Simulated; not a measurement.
PbO2 (rutile): measured values beside static-lattice DFT from the program (plane waves, PAW), each functional on its own relaxed cell.

Basis and source of the measured values:
- a, c: room temperature; as given in Zenji Hiroi, Progress in Solid State Chemistry (2015), arXiv:1503.02262
- ΔH_f: room temperature; 298 K; as given in arXiv:1811.08952

| quantity | measured | PBE |
|---|---|---|
| a (Å) | 4.958 | 5.082 |
| c (Å) | 3.388 | 3.444 |
| ΔH_f (eV/atom) | -0.95 | -0.77 |

Where the basis is not the static lattice, differences also hold thermal and zero-point effects, which the calculations leave out.

The cell was relaxed under the symmetry of its start. Spin–orbit coupling is left out wherever it is not named.

Potentials: the later of the program's two PAW sets.

The program is a plane-wave DFT code.

Formation energies count from the lowest solids of the elements computed at the same level, not from gases.
